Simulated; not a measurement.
# C₅H₁₁N: one molecule under many settings, part 2 of 2

Gaussian basis; the settings change from run to run. The steps go on from the part before.

## Step 7: rPW86-PBE/ANO-RCC-VTZP

Set apart from the defaults: charge +1, multiplicity 2, coordinates scaled by 1.12, a grid of angular degree 23, D3(BJ) dispersion.

The input, in.yaml:

```yaml
crystal:
  periodic: [false, false, false]
  atoms:
    - {symbol: N, position_ang: [0.086251, -2.239753, 1.204568]}
    - {symbol: C, position_ang: [0.317551, -0.703504, 0.736911]}
    - {symbol: C, position_ang: [0.893369, -0.416160, -0.851491]}
    - {symbol: C, position_ang: [0.628369, 1.255941, -1.074860]}
    - {symbol: C, position_ang: [-0.815555, 1.603888, -0.183202]}
    - {symbol: C, position_ang: [-1.128308, 0.207220, 0.771546]}
    - {symbol: H, position_ang: [1.058105, -2.823191, 1.165377]}
    - {symbol: H, position_ang: [-0.638385, -2.755971, 0.498135]}
    - {symbol: H, position_ang: [1.114736, -0.200475, 1.527147]}
    - {symbol: H, position_ang: [0.212753, -1.071951, -1.637303]}
    - {symbol: H, position_ang: [2.060900, -0.750137, -1.008059]}
    - {symbol: H, position_ang: [1.570164, 1.887298, -0.611244]}
    - {symbol: H, position_ang: [0.541516, 1.570791, -2.252971]}
    - {symbol: H, position_ang: [-1.753639, 1.845753, -0.929261]}
    - {symbol: H, position_ang: [-0.664671, 2.596422, 0.515173]}
    - {symbol: H, position_ang: [-2.017753, -0.469774, 0.263302]}
    - {symbol: H, position_ang: [-1.486683, 0.463043, 1.911255]}
basis:
  gaussian: {orbitals: ANO-RCC-VTZP, final_grid: {core_spheres: 8, valence_spheres: 7, degree: 23}}
total_charge: 1
magnetization: {spin_polarized: true, initial_magnetization: 1}
hamiltonian: {xc: {name: rPW86-PBE}, dispersion: d3bj}
output: {forces: true}
```

Launch:

```bash
$ dft run in.yaml --threads 2 --pin off --events-out ev --progress --plain --max-ram 32768MiB --backend cuda --devices 0, --max-vram 18GiB
```

What it wrote:

```text
Functional definition: rPW86-PBE
  name "rPW86-PBE"
  cite "Murray, Lee & Langreth, J. Chem. Theory Comput. 5, 2754 (2009) doi:10.1021/ct900365q"
  cite "Perdew, Burke & Ernzerhof, Phys. Rev. Lett. 77, 3865 (1996) doi:10.1103/PhysRevLett.77.3865"
  parent pbe
  exchange = rpw86_x
  correlation = pbe_c
1937 factors; their error is unknown
mean field evaluation 1: about -6840.1668 eV, gradient 6.6e1 eV
mean field evaluation 2: about -6699.7628 eV, gradient 1.5e2 eV
mean field evaluation 4: about -6860.3500 eV, gradient 2.5e1 eV
mean field evaluation 8: about -6863.1837 eV, gradient 7.6e-1 eV
mean field evaluation 16: about -6863.1250 eV, gradient 3.9e-3 eV
mean field evaluation 32: about -6863.1250 eV, gradient 4.6e-6 eV
mean field -6863.12499699 eV, -252.2151916462 hartree, gradient 4.6e-6 eV, S^2 0.753334; 8 other end points of the search recorded, 0 dependent functions left out
the calculation of the forces begins
reference -6863.12512159 eV, -252.2151962250 hartree; 24, 23 occupied and 310, 311 virtual orbitals, 1937 factors
Total energy: -6863.47895413 eV, -252.2281993311 hartree
Relativity: scalar
Atom 0 at     0.086251    -2.239753     1.204568 Å, force     1.782651     0.702647    -4.921242 eV/Å
Atom 1 at     0.317551    -0.703504     0.736911 Å, force    -0.358646     0.981026     2.250477 eV/Å
Atom 2 at     0.893369    -0.416160    -0.851491 Å, force     0.237844    -0.848478    -1.848475 eV/Å
Atom 3 at     0.628369     1.255941    -1.074860 Å, force    -0.088259     0.619171     1.082645 eV/Å
Atom 4 at    -0.815555     1.603888    -0.183202 Å, force     0.106587     0.336759    -0.168428 eV/Å
Atom 5 at    -1.128308     0.207220     0.771546 Å, force    -0.723411    -0.346384    -0.220794 eV/Å
Atom 6 at     1.058105    -2.823191     1.165377 Å, force    -2.625844     1.507171     0.736160 eV/Å
Atom 7 at    -0.638385    -2.755971     0.498135 Å, force     1.645927     1.355813     2.264364 eV/Å
Atom 8 at     1.114736    -0.200475     1.527147 Å, force    -1.802679    -1.495866    -1.986117 eV/Å
Atom 9 at     0.212753    -1.071951    -1.637303 Å, force     1.598489     1.623476     1.965129 eV/Å
Atom 10 at     2.060900    -0.750137    -1.008059 Å, force    -2.860915     0.808936     0.618121 eV/Å
Atom 11 at     1.570164     1.887298    -0.611244 Å, force    -2.306076    -1.674854    -1.028281 eV/Å
Atom 12 at     0.541516     1.570791    -2.252971 Å, force     0.117542    -1.207823     2.662139 eV/Å
Atom 13 at    -1.753639     1.845753    -0.929261 Å, force     2.286805    -0.820062     1.812680 eV/Å
Atom 14 at    -0.664671     2.596422     0.515173 Å, force    -0.251235    -2.564418    -1.619803 eV/Å
Atom 15 at    -2.017753    -0.469774     0.263302 Å, force     2.150896     1.684054     1.142209 eV/Å
Atom 16 at    -1.486683     0.463043     1.911255 Å, force     1.090324    -0.661166    -2.740784 eV/Å
Dipole moment:     0.215470    -0.741186     0.064260 e Å
```

Run time: 18 s. Hardware: 1 × H100 (card shared with other runs) with 2 threads of AMD EPYC 7R13, shared host; peak host memory 1.1 GiB.

Largest force 5.281 eV/Å, ⟨S²⟩ 0.753.

## Step 8: SVWN5/6-31G*

This run has coordinates scaled by 1.25, the search for lower states set to light.

The input, in.yaml:

```yaml
crystal:
  periodic: [false, false, false]
  atoms:
    - {symbol: N, position_ang: [0.096262, -2.499724, 1.344384]}
    - {symbol: C, position_ang: [0.354409, -0.785161, 0.822446]}
    - {symbol: C, position_ang: [0.997063, -0.464464, -0.950324]}
    - {symbol: C, position_ang: [0.701305, 1.401719, -1.199621]}
    - {symbol: C, position_ang: [-0.910218, 1.790054, -0.204467]}
    - {symbol: C, position_ang: [-1.259273, 0.231272, 0.861101]}
    - {symbol: H, position_ang: [1.180920, -3.150883, 1.300644]}
    - {symbol: H, position_ang: [-0.712483, -3.075861, 0.555954]}
    - {symbol: H, position_ang: [1.244125, -0.223744, 1.704405]}
    - {symbol: H, position_ang: [0.237447, -1.196374, -1.827347]}
    - {symbol: H, position_ang: [2.300112, -0.837207, -1.125066]}
    - {symbol: H, position_ang: [1.752415, 2.106359, -0.682192]}
    - {symbol: H, position_ang: [0.604370, 1.753115, -2.514476]}
    - {symbol: H, position_ang: [-1.957187, 2.059992, -1.037121]}
    - {symbol: H, position_ang: [-0.741820, 2.897792, 0.574969]}
    - {symbol: H, position_ang: [-2.251956, -0.524301, 0.293864]}
    - {symbol: H, position_ang: [-1.659245, 0.516789, 2.133097]}
basis:
  gaussian: {orbitals: "6-31G*"}
hamiltonian: {xc: {name: SVWN5}}
scf: {lower_state_search: light}
```

Launch:

```bash
$ dft run in.yaml --threads 2 --pin off --events-out ev --progress --plain --max-ram 32768MiB --backend cpu
```

What it wrote:

```text
Functional definition: SVWN5
  name "SVWN5"
  cite "Dirac, Proc. Camb. Phil. Soc. 26, 376 (1930) doi:10.1017/S0305004100016108"
  cite "Slater, Phys. Rev. 81, 385 (1951) doi:10.1103/PhysRev.81.385"
  cite "Vosko, Wilk & Nusair, Can. J. Phys. 58, 1200 (1980) doi:10.1139/p80-159"
  exchange = slater_x
  correlation = vwn5_c
1499 factors; their error is unknown
mean field evaluation 1: about -6767.3713 eV, gradient 6.0e1 eV
mean field evaluation 2: about -6732.0765 eV, gradient 1.2e2 eV
mean field evaluation 4: about -6776.0299 eV, gradient 1.5e1 eV
mean field evaluation 8: about -6776.6196 eV, gradient 4.8e-2 eV
mean field evaluation 16: about -6776.4892 eV, gradient 1.7e-3 eV
mean field -6776.48917937 eV, -249.0313840726 hartree, gradient 7.1e-5 eV, S^2 0.000000; 0 other end points of the search recorded, 0 dependent functions left out
reference -6776.48920961 eV, -249.0313851840 hartree; 24, 24 occupied and 88, 88 virtual orbitals, 1499 factors
Total energy: -6776.48920961 eV, -249.0313851840 hartree
```

Run time: 0.9 s. Hardware: 2 threads of AMD EPYC 7R13, shared host.

## Step 9: r2SCAN0/def2-TZVP

Options: D3(BJ) dispersion, the search for lower states set to off.

The input, in.yaml:

```yaml
crystal:
  periodic: [false, false, false]
  atoms:
    - {symbol: N, position_ang: [0.077010, -1.999779, 1.075508]}
    - {symbol: C, position_ang: [0.283528, -0.628129, 0.657957]}
    - {symbol: C, position_ang: [0.797651, -0.371571, -0.760260]}
    - {symbol: C, position_ang: [0.561044, 1.121375, -0.959697]}
    - {symbol: C, position_ang: [-0.728174, 1.432043, -0.163573]}
    - {symbol: C, position_ang: [-1.007418, 0.185018, 0.688881]}
    - {symbol: H, position_ang: [0.944736, -2.520706, 1.040515]}
    - {symbol: H, position_ang: [-0.569986, -2.460688, 0.444763]}
    - {symbol: H, position_ang: [0.995300, -0.178995, 1.363524]}
    - {symbol: H, position_ang: [0.189958, -0.957099, -1.461878]}
    - {symbol: H, position_ang: [1.840089, -0.669765, -0.900053]}
    - {symbol: H, position_ang: [1.401932, 1.685087, -0.545754]}
    - {symbol: H, position_ang: [0.483496, 1.402492, -2.011581]}
    - {symbol: H, position_ang: [-1.565749, 1.647993, -0.829697]}
    - {symbol: H, position_ang: [-0.593456, 2.318234, 0.459976]}
    - {symbol: H, position_ang: [-1.801565, -0.419441, 0.235091]}
    - {symbol: H, position_ang: [-1.327396, 0.413431, 1.706478]}
basis:
  gaussian: {orbitals: def2-TZVP}
hamiltonian: {xc: {name: r2SCAN0}, dispersion: d3bj}
scf: {lower_state_search: off}
```

Same command.

What it wrote:

```text
Warning: the engine holds no damping parameters fitted to this dispersion correction and functional, so the run takes those fitted to r2scan0 beside the three-body term, which d3bj leaves out (hamiltonian.dispersion, under Limitations)
Functional definition: r2SCAN0
  name "r2SCAN0"
  cite "Bursch, Neugebauer, Ehlert & Grimme, J. Chem. Phys. 156, 134105 (2022) doi:10.1063/5.0086040"
  cite "Furness, Kaplan, Ning, Perdew & Sun, J. Phys. Chem. Lett. 11, 8208 (2020) doi:10.1021/acs.jpclett.0c02405"
  cite "Furness, Kaplan, Ning, Perdew & Sun, J. Phys. Chem. Lett. 11, 9248 (2020) doi:10.1021/acs.jpclett.0c03077"
  parent r2scan
  parameter a = 0.25
  parameter k0 = 0.174
  parameter k1 = 0.065
  parameter a1 = 4.9479
  exchange = (1 - a)*r2scan_x(k0 = k0, k1 = k1, a1 = a1) + a*exact_x
  correlation = r2scan_c
these checks for a lower state are left out or cut short: stability, starts, cluster_reference, orbital_swaps, neighbouring_geometries, increment
1539 factors; their error is unknown
mean field evaluation 1: about -6839.9846 eV, gradient 7.4e1 eV
mean field evaluation 2: about -6834.3486 eV, gradient 8.8e1 eV
mean field evaluation 4: about -6852.3707 eV, gradient 2.9e0 eV
mean field evaluation 8: about -6852.4044 eV, gradient 6.9e-2 eV
mean field evaluation 16: about -6852.3663 eV, gradient 1.2e-4 eV
mean field -6852.36628960 eV, -251.8198164422 hartree, gradient 1.8e-6 eV, S^2 0.000000; 0 other end points of the search recorded, 0 dependent functions left out
reference -6852.36629995 eV, -251.8198168224 hartree; 24, 24 occupied and 228, 228 virtual orbitals, 1539 factors
Total energy: -6852.48947045 eV, -251.8243432547 hartree
Checks for a lower state left out: stability, starts, cluster_reference, orbital_swaps, neighbouring_geometries, increment
```

It took 5.5 s on 2 threads of AMD EPYC 7R13, shared host; peak memory 0.54 GiB.

## Step 10: CAM-B3LYP/def2-SVP

Options: unrestricted orbitals.

in.yaml: that of step 9 with these lines changed.

```diff
@@ -21,4 +21,5 @@
 basis:
-  gaussian: {orbitals: def2-TZVP}
-hamiltonian: {xc: {name: r2SCAN0}, dispersion: d3bj}
-scf: {lower_state_search: off}
+  gaussian: {orbitals: def2-SVP}
+magnetization: {spin_polarized: true, initial_magnetization: 0}
+hamiltonian: {xc: {name: CAM-B3LYP}}
+output: {forces: true}
```

Same command.

What it wrote:

```text
Functional definition: CAM-B3LYP
  name "CAM-B3LYP"
  cite "Yanai, Tew & Handy, Chem. Phys. Lett. 393, 51 (2004) doi:10.1016/j.cplett.2004.06.011"
  cite "Iikura, Tsuneda, Yanai & Hirao, J. Chem. Phys. 115, 3540 (2001) doi:10.1063/1.1383587"
  cite "Becke, Phys. Rev. A 38, 3098 (1988) doi:10.1103/PhysRevA.38.3098"
  cite "Lee, Yang & Parr, Phys. Rev. B 37, 785 (1988) doi:10.1103/PhysRevB.37.785"
  cite "Vosko, Wilk & Nusair, Can. J. Phys. 58, 1200 (1980) doi:10.1139/p80-159"
  parameter alpha = 0.19
  parameter beta = 0.46
  parameter omega = 0.33/bohr
  parameter ac = 0.81
  # Exact exchange under (alpha + beta erf(omega r))/r, Becke's under what is left of 1/r.
  exchange = (1 - alpha - beta)*b88_x + beta*b88_x_sr(omega) + alpha*exact_x + beta*exact_x_lr(omega)
  correlation = (1 - ac)*vwn5_c + ac*lyp_c
1442 factors; integrals over basis functions are off by at most 1.4e-3 eV
400 factors; integrals over basis functions are off by at most 5.8e-6 eV
mean field evaluation 1: about -6837.8124 eV, gradient 4.0e1 eV
mean field evaluation 2: about -6838.6982 eV, gradient 3.8e1 eV
mean field evaluation 4: about -6845.3313 eV, gradient 6.8e-1 eV
mean field evaluation 8: about -6845.6388 eV, gradient 6.9e-2 eV
mean field evaluation 16: about -6845.6388 eV, gradient 3.0e-5 eV
mean field -6845.63883573 eV, -251.5725870724 hartree, gradient 3.0e-5 eV, S^2 0.000000; 0 other end points of the search recorded, 0 dependent functions left out
the calculation of the forces begins
reference -6845.63895570 eV, -251.5725914811 hartree; 24, 24 occupied and 115, 115 virtual orbitals, 1442 factors
Total energy: -6845.63895570 eV, -251.5725914811 hartree
Atom 0 at     0.077010    -1.999779     1.075508 Å, force    -0.035426     0.227176     0.137742 eV/Å
Atom 1 at     0.283528    -0.628129     0.657957 Å, force    -0.114746    -0.242911     0.015386 eV/Å
Atom 2 at     0.797651    -0.371571    -0.760260 Å, force    -0.021316     0.090584     0.087267 eV/Å
Atom 3 at     0.561044     1.121375    -0.959697 Å, force    -0.108162    -0.065037     0.058554 eV/Å
Atom 4 at    -0.728174     1.432043    -0.163573 Å, force     0.080515    -0.104448    -0.009688 eV/Å
Atom 5 at    -1.007418     0.185018     0.688881 Å, force     0.109131     0.093508    -0.060056 eV/Å
Atom 6 at     0.944736    -2.520706     1.040515 Å, force     0.209031    -0.151461     0.002327 eV/Å
Atom 7 at    -0.569986    -2.460688     0.444763 Å, force    -0.150160    -0.143579    -0.152888 eV/Å
Atom 8 at     0.995300    -0.178995     1.363524 Å, force     0.159658     0.118002     0.139496 eV/Å
Atom 9 at     0.189958    -0.957099    -1.461878 Å, force    -0.131606    -0.139761    -0.153083 eV/Å
Atom 10 at     1.840089    -0.669765    -0.900053 Å, force     0.260427    -0.086811    -0.044672 eV/Å
Atom 11 at     1.401932     1.685087    -0.545754 Å, force     0.200399     0.128964     0.092381 eV/Å
Atom 12 at     0.483496     1.402492    -2.011581 Å, force    -0.005059     0.073143    -0.266291 eV/Å
Atom 13 at    -1.565749     1.647993    -0.829697 Å, force    -0.214716     0.070075    -0.161071 eV/Å
Atom 14 at    -0.593456     2.318234     0.459976 Å, force     0.025046     0.228511     0.148334 eV/Å
Atom 15 at    -1.801565    -0.419441     0.235091 Å, force    -0.172726    -0.139534    -0.093840 eV/Å
Atom 16 at    -1.327396     0.413431     1.706478 Å, force    -0.090290     0.043578     0.260101 eV/Å
Dipole moment:     0.101681    -0.031199    -0.223739 e Å
```

Run time: 6 s. Hardware: 2 threads of AMD EPYC 7R13, shared host; peak memory 0.59 GiB.

Largest force 0.279 eV/Å, dipole 1.19 D, ⟨S²⟩ 0.000.

## Step 11: All runs side by side

```csv
level,charge,multiplicity,geometry,functions,energy (eV),time
LC-wPBE/def2-TZVP,0,1,relaxed,252,-6853.117,6 s
r2SCAN50/aug-pcseg-2,1,2,relaxed,529,-6843.061,15 s
B3LYP/def2-TZVP,1,2,"relaxed, point charge",252,-6845.422,20 s
wB97X/def2-mTZVP,0,1,relaxed,147,-6854.784,7.5 s
wPBEh/cc-pVTZ,0,1,relaxed,334,-6852.023,7.5 s
rPW86-PBE/ANO-RCC-VTZP,1,2,scaled,334,-6863.479,18 s
SVWN5/6-31G*,0,1,scaled,112,-6776.489,0.9 s
r2SCAN0/def2-TZVP,0,1,relaxed,252,-6852.489,5.5 s
CAM-B3LYP/def2-SVP,0,1,relaxed,139,-6845.639,6 s
```

## Step 12: Outcome

This closing draws on all 2 parts.

| quantity | value |
| --- | --- |
| runs | 9 |
| quickest | SVWN5/6-31G*, 0.9 s |
| slowest | B3LYP/def2-TZVP, 20 s |
| spread of total energies, same state and geometry | 9.1 eV |
| dipole, same state and geometry | 1.15 to 1.39 D |

In words: Run time spans a factor of 22, from SVWN5/6-31G* to B3LYP/def2-TZVP. The jobs differ in tasks and options as well as level. Total energies at one charge and spin differ by 9 eV between levels, so only differences within one level mean anything. At the PBE0-D4/def2-TZVP geometry and in the same state, runs without warnings or point charges leave forces up to 0.28 eV/Å (CAM-B3LYP/def2-SVP). At that geometry and state the dipole changes by 21 % between the lowest and highest value.
